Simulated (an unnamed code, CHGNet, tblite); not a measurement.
# How well does each level of theory give the equilibrium lattice constant a of tetradymite Bi₂Te₃?

Reference value: 4.386 Å (measured, temperature not stated, no zero-point or thermal correction; as tabulated in Luo et al. (2012), arXiv:1308.1523).

What do GFN1-xTB, CHGNet 0.3.0, LDA, PBE, PBEsol, PBE-D3(BJ), rVV10, r²SCAN, r²SCAN-D4, r²SCAN+rVV10, HSE06, PBE0 give, and how far is each from the reference?


```csv
level (code),value (Å),difference (%)
GFN1-xTB (tblite),4.273,-2.58
CHGNet 0.3.0,4.427,+0.93
LDA (unnamed code),4.353,-0.75
PBE (unnamed code),4.448,+1.41
PBEsol (unnamed code),4.381,-0.11
PBE-D3(BJ) (unnamed code),4.387,+0.02
rVV10 (unnamed code),4.491,+2.39
r²SCAN (unnamed code),4.419,+0.75
r²SCAN-D4 (unnamed code),4.401,+0.34
r²SCAN+rVV10 (unnamed code),4.394,+0.18
HSE06 (unnamed code),4.391,+0.11
PBE0 (unnamed code),4.390,+0.09
```

Leaving aside CHGNet 0.3.0 (doubt noted below): The reference's temperature isn't stated, so close values are not ranked against it. Off by more than 1.25 %, or 1.75 % on the side where a correction would as a rule narrow the miss (bounds picked here): GFN1-xTB (-2.58 %), rVV10 (+2.39 %), PBE (+1.41 %).

The measured value isn't corrected to a static lattice, so vibrations enter the comparison.  Density-functional levels without +SOC have no spin–orbit coupling. GFN1-xTB: the method was fitted mainly to molecules. GFN1-xTB: the run uses a supercell at the zone centre in place of a k mesh. CHGNet 0.3.0: the cell has another shape than the first-principles one, perhaps another minimum in the same group. CHGNet 0.3.0: the cell moved over 20 % in volume from its start. LDA: LDA has no dispersion term either, though it tends to give short spacings of layers, chains or molecules. PBE, rVV10, r²SCAN, HSE06, PBE0: for a layered or molecular solid the relaxed cell lies over 5 % above the published volume, where the minimum can be shallow. PBE, PBEsol, r²SCAN, HSE06, PBE0: the cell comes from a level without a dispersion term, which matters for the spacing of layers, chains or molecules. Cutoffs and k meshes differ between the levels. The unnamed code's density-functional and Hartree–Fock values are scalar-relativistic unless marked +SOC, with PAW data made under PBE.

Machine-learned potentials (CHGNet 0.3.0) are trained on DFT data: a solid inside that data is no test of them.

Differences are worked out from the printed values.

The unnamed code is a quantum-chemistry and plane-wave program.
